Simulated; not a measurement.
CuI (zinc blende, F-43m), the unnamed program at the r²SCAN level (PAW), all energies at zero smearing, with the estimated change up to a 700 eV cutoff added, with one set of potentials and settings (totals compare only within such a set). Cell of 2 atoms (1 I, 1 Cu): -14159.648 eV.

```json
[
 {"element": "I", "reference phase": "Cmce, 4 atoms in the cell", "E (eV/atom)": "-7528.0245"},
 {"element": "Cu", "reference phase": "Fm-3m, 1 atoms in the cell", "E (eV/atom)": "-6631.2396"}
]
```

Formation energy per atom, worked out: (-14159.648 − 1×(-7528.0245) − 1×(-6631.2396))/2 = -0.192 eV/atom (-19 kJ per mol of atoms), at 0 K, without zero-point energy or fitted corrections.

Measured, for comparison: ΔH_f (eV/atom) -0.35 [room temperature; 298 K; as given in Amanda Wang, Ryan Kingsbury, Matthew McDermott et al., Scientific Reports (2021), doi:10.1038/s41598-021-94550-5] against -0.19. The calculation is for a static lattice.

The r²SCAN relaxation kept the symmetry of its start; phonons on a q-mesh show no instability. The run is not spin-polarised. The references are the lowest solids computed at this level, not always the standard phases. Scalar-relativistic: spin–orbit coupling is off unless named, which matters more the heavier the elements.

Potentials: the later of the program's two PAW sets.
